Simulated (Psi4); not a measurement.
**CCl3F (trichlorofluoromethane) at r2SCAN/6-31G(d) (spherical functions)**

Aim: the energy change on altering one bond length of CCl3F (trichlorofluoromethane) at r2SCAN/6-31G* (spherical functions), from 2 runs. 

The results are computed with Psi4 1.11.

**Measured values to compare with.**

NIST CCCBDB quotes, for the gas: dipole moment 0.45 D.

The results are compared with them further down.

### Step 1. The molecule

CCl3F has 5 atoms, charge 0, and is taken as a singlet. SMILES: `FC(Cl)(Cl)Cl`. Geometry: relaxed at PBE0-D4/def2-TZVP.

Bond lengths: F1–C2 1.333 Å, C2–Cl3 1.760 Å, C2–Cl4 1.760 Å, C2–Cl5 1.760 Å. Angles: F1–C2–Cl3 108.5°, F1–C2–Cl4 108.5°, F1–C2–Cl5 108.5°, Cl3–C2–Cl4 110.4°, Cl3–C2–Cl5 110.4°, Cl4–C2–Cl5 110.4°.

### Step 2. A single-point energy at r2SCAN/6-31G(d) (spherical functions)

The input, input.json:

```json
{
 "schema_name": "qcschema_input",
 "schema_version": 1,
 "molecule": {
  "schema_name": "qcschema_molecule",
  "schema_version": 2,
  "symbols": ["F", "C", "Cl", "Cl", "Cl"],
  "geometry": [1.72320346, -1.55095492, 1.28002489, 0.08441407, -0.07598589, 0.06272001, -2.61634472, 0.29783973, 1.967186, -0.71803924, -1.53914413, -2.81410456, 1.52674753, 2.86824521, -0.49584524],
  "molecular_charge": 0,
  "molecular_multiplicity": 1,
  "fix_symmetry": "c1",
  "fix_com": true,
  "fix_orientation": true
 },
 "driver": "energy",
 "model": {
  "method": "r2scan",
  "basis": "6-31G*"
 },
 "keywords": {
  "puream": true,
  "e_convergence": 1e-09,
  "d_convergence": 1e-08,
  "scf_type": "pk",
  "dft_radial_points": 99,
  "dft_spherical_points": 590
 }
}
```

Command:

```bash
$ psi4 --qcschema input.json -n 1 --memory 2200MB
```

stdout:

```text
[...]
  Running in c1 symmetry.
[...]
  Nuclear repulsion =  368.460948696479875
[...]
  Multiplicity = 1
[...]
  Nalpha       = 33
  Nbeta        = 33
[...]
    Number of basis functions: 82
[...]
   @RKS iter   1: -1518.27739980556703    1.35989e-01   3.42880e-03 ADIIS/DIIS
[...]
   @RKS iter  10: -1518.31101868851647   -1.02318e-11   3.49868e-09 DIIS
[...]
    Orbital Energies [Eh]
    ---------------------
    Doubly Occupied:
       1A   -101.223550     2A   -101.223549     3A   -101.223518
       4A    -24.562891     5A    -10.313396     6A     -9.401923
       7A     -9.401922     8A     -9.401876     9A     -7.148708
      10A     -7.148684    11A     -7.148683    12A     -7.136828
      13A     -7.136827    14A     -7.136817    15A     -7.136719
      16A     -7.136717    17A     -7.136716    18A     -1.251083
      19A     -0.920384    20A     -0.827144    21A     -0.827142
      22A     -0.635485    23A     -0.533908    24A     -0.516260
      25A     -0.516259    26A     -0.399160    27A     -0.399159
      28A     -0.350046    29A     -0.339558    30A     -0.339557
      31A     -0.308886    32A     -0.308885    33A     -0.294940
[...]
  @RKS Final Energy: -1518.31101868851647
   => Energetics <=
    Nuclear Repulsion Energy =            368.4609486964798748
    One-Electron Energy =               -2830.1171890308087313
    Two-Electron Energy =                1043.8772836433254270
    DFT Exchange-Correlation Energy =    -100.5320619975133098
    Empirical Dispersion Energy =           0.0000000000000000
    VV10 Nonlocal Energy =                  0.0000000000000000
    Total Energy =                      -1518.3110186885164694
[...]
 Multipole Moments:
 ------------------------------------------------------------------------------------
     Multipole            Electronic (a.u.)      Nuclear  (a.u.)        Total (a.u.)
 ------------------------------------------------------------------------------------
 L = 1.  Multiply by 2.5417464519 to convert [e a0] to [Debye]
 Dipole X            :         14.6735483          -14.7145037           -0.0409555
 Dipole Y            :        -13.2066221           13.2434841            0.0368621
 Dipole Z            :         10.9000401          -10.9304405           -0.0304004
 Magnitude           :                                                    0.0629313
[...]
```

The result, in JSON:

```text
{
 "driver": "energy",
 "model": {
  "method": "r2scan",
  "basis": "6-31G*"
 },
 "success": true,
 "return_result": -1518.3110186885165,
 "properties": {
  "calcinfo_nbasis": 82,
  "calcinfo_nmo": 82,
  "calcinfo_nalpha": 33,
  "calcinfo_nbeta": 33,
  "calcinfo_natom": 5,
  "nuclear_repulsion_energy": 368.4609486964799,
  "return_energy": -1518.3110186885165,
  "scf_one_electron_energy": -2830.1171890308087,
  "scf_two_electron_energy": 1043.8772836433254,
  "scf_xc_energy": -100.53206199751331,
  "scf_dipole_moment": [-0.040955473011106136, 0.036862078275795795, -0.03040044665685393],
  "scf_total_energy": -1518.3110186885165,
  "scf_iterations": 10
 }
}
```

Run time: 47 s. Hardware: 1 thread of Intel Xeon at 2.50GHz (Skylake/Cascade Lake), shared host; peak memory 0.93 GiB.

### Step 3. The distorted shape at the same level

The input, job.inp:

```
memory 2200 mb

molecule {
  0 1
  F      1.041987    -0.937831     0.774004
  C      0.044670    -0.040210     0.033190
  Cl    -1.384510     0.157610     1.040990
  Cl    -0.379970    -0.814480    -1.489160
  Cl     0.807920     1.517810    -0.262390
  units angstrom
  symmetry c1
}

set reference rks
set puream true
set e_convergence 1e-09
set d_convergence 1e-08
set scf_type pk
set dft_radial_points 99
set dft_spherical_points 590

E, wfn = energy('r2scan/6-31G*', return_wfn=True)
oeprop(wfn, 'MULLIKEN_CHARGES', 'DIPOLE', 'LOWDIN_CHARGES', title='R2SCAN')
```

Command:

```bash
$ psi4 -n 1 job.inp job.out
```

job.out, cut to the lines that bear on the results:

```text
[...]
  Running in c1 symmetry.
[...]
  Nuclear repulsion =  360.150250501988182
[...]
  Multiplicity = 1
[...]
  Nalpha       = 33
  Nbeta        = 33
[...]
    Number of basis functions: 82
[...]
   @RKS iter   1: -1518.25388599748453   -6.25749e-02   3.90428e-03 DIIS/ADIIS
[...]
   @RKS iter  11: -1518.29410109727928   -2.50111e-12   4.18212e-10 DIIS
[...]
  @RKS Final Energy: -1518.29410109727928
   => Energetics <=
    Nuclear Repulsion Energy =            360.1502505019881824
    One-Electron Energy =               -2813.7267705278154608
    Two-Electron Energy =                1035.7245946471180105
    DFT Exchange-Correlation Energy =    -100.4421757185698709
    Empirical Dispersion Energy =           0.0000000000000000
    VV10 Nonlocal Energy =                  0.0000000000000000
    Total Energy =                      -1518.2941010972792810
[...]
 Multipole Moments:
 ------------------------------------------------------------------------------------
     Multipole            Electronic (a.u.)      Nuclear  (a.u.)        Total (a.u.)
 ------------------------------------------------------------------------------------
 L = 1.  Multiply by 2.5417464519 to convert [e a0] to [Debye]
 Dipole X            :          0.1815996           -0.4634251           -0.2818255
 Dipole Y            :         -0.1634378            0.4170998            0.2536620
 Dipole Z            :          0.1349130           -0.3442370           -0.2093240
 Magnitude           :                                                    0.4331126
[...]
  Mulliken Charges: (a.u.)
   Center  Symbol    Alpha    Beta     Spin     Total
       1     F     4.64706  4.64706  0.00000 -0.29412
       2     C     3.01272  3.01272  0.00000 -0.02543
       3    CL     8.44674  8.44674  0.00000  0.10652
       4    CL     8.44674  8.44674  0.00000  0.10651
       5    CL     8.44674  8.44674  0.00000  0.10652
   Total alpha = 33.00000, Total beta = 33.00000, Total charge = -0.00000
  Lowdin Charges: (a.u.)
   Center  Symbol    Alpha    Beta     Spin     Total
       1     F     4.59913  4.59913  0.00000 -0.19826
[...]
```

It took 41 s on 1 thread of Intel Xeon at 2.50GHz (Skylake/Cascade Lake), shared host; peak memory 0.93 GiB.

### Step 4. Summary of results

Level: r2SCAN/6-31G* (spherical functions).

```
                                                         quantity           value
                                        first shape: total energy  -1518.31102 Eh
                                       first shape: dipole moment          0.16 D
                                         first shape: HOMO energy        -8.03 eV
                                         first shape: LUMO energy        -2.14 eV
                                       first shape: HOMO–LUMO gap         5.89 eV
                                    distorted shape: total energy  -1518.29410 Eh
                                   distorted shape: dipole moment          1.10 D
                                     distorted shape: HOMO energy        -8.20 eV
                                     distorted shape: LUMO energy        -2.42 eV
                                   distorted shape: HOMO–LUMO gap         5.77 eV
energy change with the F1–C2 bond stretched from 1.333 to 1.533 Å        0.460 eV
```

With the F1–C2 bond stretched from 1.333 to 1.533 Å the energy rises by 0.46 eV (44.4 kJ/mol). The first shape isn't relaxed at this level, so the change isn't measured from a minimum. The measured dipole moment is 0.45 D (NIST CCCBDB); the computed value is 0.29 D (64 %) too low.
